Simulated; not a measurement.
With the unnamed program at the PBEsol level (PAW), AlN in the zinc blende structure (F-43m) relaxes to a = 4.378 Å. Al has 4 nearest neighbours from 1.90 Å (tetrahedral); N has 4 nearest neighbours from 1.90 Å (tetrahedral). Its formation energy from the elements is -1440 meV/atom, with no fitted shifts.

The Kohn–Sham gap is 3.19 eV (indirect). The valence maximum lies at Γ and the conduction minimum at X (3 equivalent valleys). HSE06 on the same cell gives 4.55 eV. The electron mass is 0.32, 0.32, 0.52 mₑ (principal values).

An equation-of-state fit gives a bulk modulus of 200 GPa. The relaxed-ion elastic constants in GPa are C11 = 286, C12 = 157, C44 = 179. The elastic constants imply a Debye temperature near 914 K. Perturbation theory gives ε∞ = 4.65. Born charges are Al +2.55, N -2.55 e.

Measured, for comparison: gap (eV) 5.34 [temperature not stated; as given in Daiki Deguchi, Kazunori Sato, Hiori Kino et al., Japanese Journal of Applied Physics (2016), arXiv:1512.06930] against 3.19; HSE06 4.55. The calculation is for a static lattice.

Symmetry was held in the PBEsol relaxation. The references are the lowest solids computed at this level, not always the standard phases (solids in place of the gases).

Potentials: the later of the program's two PAW sets.
